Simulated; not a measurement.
# SiNO+ (triplet): correlated methods under varied settings

Aim: run SiNO+ (triplet) at one geometry under a spread of methods and options, and see what each costs and gives.

Program: an electronic-structure code, Gaussian basis. Level of theory: the settings change from run to run. These are calculated values, not measurements.

35 further runs of the same task are left out: 11 for a known fault of the program, 10 that didn't finish, 14 set aside as unsound or not needed. Runs told in other sessions of the task aren't counted.

## (1) The geometry

The geometry is a PBE0/def2-TZVP stationary point (not a proven minimum) of the parent state, kept for this charge and spin.

3 atoms, charge 1, spin multiplicity 3.

Atoms are counted from 1 here; the program's logs count them from 0.

Bond lengths: N1–O2 1.289 Å, O2–Si3 1.710 Å. Angles: N1–O2–Si3 128.1°.

## (2) MP2 on UHF/cc-pVDZ

The input, in.yaml:

```yaml
crystal:
  periodic: [false, false, false]
  atoms:
    - {symbol: N, position_ang: [0.000000, -0.294753, 1.597255]}
    - {symbol: O, position_ang: [0.000000, 0.427443, 0.529787]}
    - {symbol: Si, position_ang: [0.000000, -0.096502, -1.098380]}
basis:
  gaussian: {orbitals: cc-pVDZ}
total_charge: 1
magnetization: {spin_polarized: true, initial_magnetization: 2}
correlation: {method: mp2, electrons: outside_noble_gas}
accuracy: high
scf: {lower_state_search: off}
output: {forces: true}
```

Command:

```
dft run in.yaml --threads 1 --pin off --events-out ev --progress --plain --max-ram 2393MiB
```

The program printed:

```text
Functional definition: HF
  name "HF"
  cite "Fock, Z. Phys. 61, 126 (1930) doi:10.1007/BF01340294"
  parent pbe
  exchange = exact_x
  correlation = 0
these checks for a lower state are left out or cut short: starts, cluster_reference, orbital_swaps, neighbouring_geometries, increment
944 factors; integrals over basis functions are off by at most 3.2e-9 eV
mean field evaluation 1: about -11364.6116 eV, gradient 3.3e1 eV
mean field evaluation 2: about -11364.7320 eV, gradient 3.3e1 eV
mean field evaluation 4: about -11370.5386 eV, gradient 4.3e0 eV
mean field evaluation 8: about -11370.7633 eV, gradient 3.9e-1 eV
mean field evaluation 16: about -11370.7678 eV, gradient 2.2e-8 eV
mean field -11370.76778398 eV, -417.8680086779 hartree, gradient 3.0e-8 eV, S^2 2.020304; 0 other end points of the search recorded, 0 dependent functions left out
7 core orbitals not correlated: weight in the atoms' cores, before any rotation towards them, 1.000 or more for the frozen orbitals, at most 0.000 for the correlated occupied ones
reference -11370.76778398 eV, -417.8680086779 hartree; 8, 6 occupied and 31, 33 virtual orbitals, 944 factors
second order -9.26942447 eV of doubles, -0.00000000 eV of singles
the calculation of the forces begins
Total energy: -11380.03720844 eV, -418.2086537441 hartree
Atom 0 at     0.000000    -0.294753     1.597255 Å, force     0.000000    -1.260979     2.747501 eV/Å
Atom 1 at     0.000000     0.427443     0.529787 Å, force    -0.000000     0.548877    -3.742342 eV/Å
Atom 2 at     0.000000    -0.096502    -1.098380 Å, force     0.000000     0.712102     0.994840 eV/Å
Dipole moment:     0.000000    -0.152766    -1.033939 e Å
Checks for a lower state left out: starts, cluster_reference, orbital_swaps, neighbouring_geometries, increment
```

It took 1.9 s on 1 thread of Arm Neoverse V1, shared host.

From the report: ⟨S²⟩ of the determinant 2.020 (pure triplet: 2.00).

## (3) NEVPT2(2,4)/cc-pVDZ

The input, in.yaml:

```yaml
crystal:
  periodic: [false, false, false]
  atoms:
    - {symbol: N, position_ang: [0.000000, -0.294753, 1.597255]}
    - {symbol: O, position_ang: [0.000000, 0.427443, 0.529787]}
    - {symbol: Si, position_ang: [0.000000, -0.096502, -1.098380]}
basis:
  gaussian: {orbitals: cc-pVDZ}
total_charge: 1
magnetization: {spin_polarized: false, initial_magnetization: 2}
correlation: {method: sc_nevpt2, electrons: outside_noble_gas, active_space: {window: {electrons: 2, orbitals: 4}}}
```

Same command.

The program printed:

```text
Functional definition: HF
  name "HF"
  cite "Fock, Z. Phys. 61, 126 (1930) doi:10.1007/BF01340294"
  parent pbe
  exchange = exact_x
  correlation = 0
452 factors; integrals over basis functions are off by at most 1.1e-3 eV
mean field evaluation 1: about -11364.4928 eV, gradient 4.5e1 eV
mean field evaluation 2: about -11364.6063 eV, gradient 4.4e1 eV
mean field evaluation 4: about -11367.5418 eV, gradient 2.9e1 eV
mean field evaluation 8: about -11370.4927 eV, gradient 1.5e0 eV
mean field evaluation 16: about -11370.5172 eV, gradient 2.5e-5 eV
mean field evaluation 32: about -11367.9432 eV, gradient 1.1e0 eV
mean field evaluation 64: about -11370.5172 eV, gradient 1.3e-6 eV
mean field -11370.51719370 eV, -417.8587996552 hartree, gradient 1.3e-6 eV, S^2 2.000000; 3 other end points of the search recorded, 0 dependent functions left out
reference -11370.51719370 eV, -417.8587996552 hartree; 15, 13 occupied and 31, 33 virtual orbitals, 452 factors
state -11370.62105611 eV, -417.8626165282 hartree
state -11370.62105611 eV, -417.8626165282 hartree; corrected -11379.96648822 eV, -418.2060548236 hartree
Total energy: -11379.96648822 eV, -418.2060548236 hartree
```

Wall time 1.7 s (1 thread of Arm Neoverse V1, shared host).

From the report: 8 determinants; active occupations 1.00, 1.00, 0.00, 0.00.

## (4) BCCD on UHF/6-31G*

The input, in.yaml:

```yaml
crystal:
  periodic: [false, false, false]
  atoms:
    - {symbol: N, position_ang: [0.000000, -0.294753, 1.597255]}
    - {symbol: O, position_ang: [0.000000, 0.427443, 0.529787]}
    - {symbol: Si, position_ang: [0.000000, -0.096502, -1.098380]}
basis:
  gaussian: {orbitals: "6-31G*"}
total_charge: 1
magnetization: {spin_polarized: true, initial_magnetization: 2}
correlation: {method: bccd, electrons: valence}
```

Launched as before.

The program printed, shortened:

```text
Functional definition: HF
  name "HF"
  cite "Fock, Z. Phys. 61, 126 (1930) doi:10.1007/BF01340294"
  parent pbe
[...]
428 factors; integrals over basis functions are off by at most 1.1e-3 eV
[...]
mean field -11370.09302510 eV, -417.8432117465 hartree, gradient 1.6e-6 eV, S^2 2.020239; 7 other end points of the search recorded, 0 dependent functions left out
determinant -11370.09302510 eV, -417.8432117465 hartree, with singles and doubles -11380.04377889 eV, -418.2088952034 hartree
determinant -11367.50835862 eV, -417.7482270054 hartree, with singles and doubles -11377.94208330 eV, -418.1316593150 hartree
determinant -11367.17741431 eV, -417.7360650265 hartree, with singles and doubles -11377.78537712 eV, -418.1259004694 hartree
determinant -11366.94439732 eV, -417.7275018100 hartree, with singles and doubles -11377.34359431 eV, -418.1096652503 hartree
7 core orbitals not correlated: weight in the atoms' cores, before any rotation towards them, 1.000 or more for the frozen orbitals, at most 0.000 for the correlated occupied ones
reference -11370.09302510 eV, -417.8432117465 hartree; 8, 6 occupied and 34, 36 virtual orbitals, 428 factors
second order -9.17104910 eV of doubles, -0.00000000 eV of singles
cycle   1  -9.89690630 eV  change    5.4e-2 eV  update   2.5e-2
[...]
cycle  13  -9.90521736 eV  change   -1.1e-6 eV  update   9.4e-6
Total energy: -11379.99824246 eV, -418.2072217704 hartree
```

It took 4.3 s on 1 thread of Arm Neoverse V1, shared host.

From the report: ⟨S²⟩ of the determinant 2.020 (pure triplet: 2.00); correlation -9.9052 eV; largest double amplitude 0.09.

## (5) BCCD on ROHF/def2-SVP

The input, in.yaml:

```yaml
crystal:
  periodic: [false, false, false]
  atoms:
    - {symbol: N, position_ang: [0.000000, -0.294753, 1.597255]}
    - {symbol: O, position_ang: [0.000000, 0.427443, 0.529787]}
    - {symbol: Si, position_ang: [0.000000, -0.096502, -1.098380]}
basis:
  gaussian: {orbitals: def2-SVP}
total_charge: 1
magnetization: {spin_polarized: false, initial_magnetization: 2}
correlation: {method: bccd, electrons: valence, diis_vectors: 2}
accuracy: high
```

Launched as before.

The program printed, shortened:

```text
Functional definition: HF
  name "HF"
  cite "Fock, Z. Phys. 61, 126 (1930) doi:10.1007/BF01340294"
  parent pbe
[...]
879 factors; integrals over basis functions are off by at most 3.7e-9 eV
[...]
mean field -11364.76966069 eV, -417.6475817129 hartree, gradient 1.6e-8 eV, S^2 2.000000; 4 other end points of the search recorded, 0 dependent functions left out
[...]
determinant -11364.76966069 eV, -417.6475817129 hartree, with singles and doubles -11375.01726381 eV, -418.0241741813 hartree
determinant -11361.98969952 eV, -417.5454200241 hartree, with singles and doubles -11372.88015752 eV, -417.9456369738 hartree
determinant -11361.42351318 eV, -417.5246130598 hartree, with singles and doubles -11372.32064562 eV, -417.9250752908 hartree
7 core orbitals not correlated: weight in the atoms' cores, before any rotation towards them, 1.000 or more for the frozen orbitals, at most 0.000 for the correlated occupied ones
reference -11364.76966069 eV, -417.6475817129 hartree; 8, 6 occupied and 31, 33 virtual orbitals, 879 factors
second order -9.32095019 eV of doubles, -0.15647057 eV of singles
cycle   1  -10.19715004 eV  change    5.0e-2 eV  update   2.5e-2
[...]
cycle  49  -10.20818171 eV  change  -3.1e-10 eV  update   1.1e-9
Total energy: -11374.97784241 eV, -418.0227254715 hartree
```

Wall time 7 s (1 thread of Arm Neoverse V1, shared host).

From the report: correlation -10.2082 eV; largest double amplitude 0.09.

## (6) CASSCF(2,5)/def2-SVP

Changes to in.yaml since step 5:

```diff
@@ -10,3 +10,5 @@
 magnetization: {spin_polarized: false, initial_magnetization: 2}
-correlation: {method: bccd, electrons: valence, diis_vectors: 2}
+hamiltonian: {pseudopotentials: {relativity: scalar}}
+correlation: {active_space: {window: {electrons: 2, orbitals: 5}}}
 accuracy: high
+scf: {lower_state_search: light}
```

Launched as before.

The program printed:

```text
Functional definition: HF
  name "HF"
  cite "Fock, Z. Phys. 61, 126 (1930) doi:10.1007/BF01340294"
  parent pbe
  exchange = exact_x
  correlation = 0
879 factors; integrals over basis functions are off by at most 3.7e-9 eV
mean field evaluation 1: about -11375.6250 eV, gradient 4.4e1 eV
mean field evaluation 2: about -11375.7467 eV, gradient 4.4e1 eV
mean field evaluation 4: about -11378.7764 eV, gradient 2.8e1 eV
mean field evaluation 8: about -11381.6688 eV, gradient 1.5e0 eV
mean field evaluation 16: about -11381.6985 eV, gradient 3.1e-8 eV
mean field evaluation 32: about -11378.9357 eV, gradient 1.3e-6 eV
mean field evaluation 64: about -11381.5562 eV, gradient 5.6e-1 eV
mean field -11381.69848885 eV, -418.2697046729 hartree, gradient 1.5e-8 eV, S^2 2.000000; 3 other end points of the search recorded, 0 dependent functions left out
reference -11381.69848885 eV, -418.2697046729 hartree; 15, 13 occupied and 31, 33 virtual orbitals, 879 factors
state -11381.80118108 eV, -418.2734785427 hartree
Total energy: -11381.80118108 eV, -418.2734785427 hartree
Relativity: scalar
```

Wall time 3.7 s (1 thread of Arm Neoverse V1, shared host).

From the report: 25 determinants; active occupations 1.00, 1.00, 0.00, 0.00, 0.00.

## (7) The runs in one table

Where basis and cores are those of an earlier UCCSDT(Q)/cc-pVDZ run (-11381.2727 eV), and the records show the same count of frozen orbitals and kind of state, the miss against it is given; a blank cell means that this couldn't be shown.

| level | correlated | functions | energy (eV) | from UCCSDT(Q) (meV) | time |
| --- | --- | --- | --- | --- | --- |
| MP2 on UHF/cc-pVDZ | outside noble gas | 46 | -11380.0372 | 1235.5 | 1.9 s |
| NEVPT2(2,4)/cc-pVDZ | outside noble gas | 46 | -11379.9665 | 1306.2 | 1.7 s |
| BCCD on UHF/6-31G* | valence | 49 | -11379.9982 |  | 4.3 s |
| BCCD on ROHF/def2-SVP | valence | 46 | -11374.9778 |  | 7 s |
| CASSCF(2,5)/def2-SVP (relativity set) |  | 46 | -11381.8012 |  | 3.7 s |

## (8) What came out

| quantity | value |
| --- | --- |
| runs | 5 |
| quickest | NEVPT2(2,4)/cc-pVDZ, 1.7 s |
| slowest | BCCD on ROHF/def2-SVP, 7 s |

What this shows: Total energies in different bases, with other cores or another treatment of relativity can't be set against each other. BCCD on ROHF/def2-SVP took 4 times as long as NEVPT2(2,4)/cc-pVDZ; the jobs differ in more than the method. Among the correlated runs with a miss given, it spans +1235 to +1306 meV.
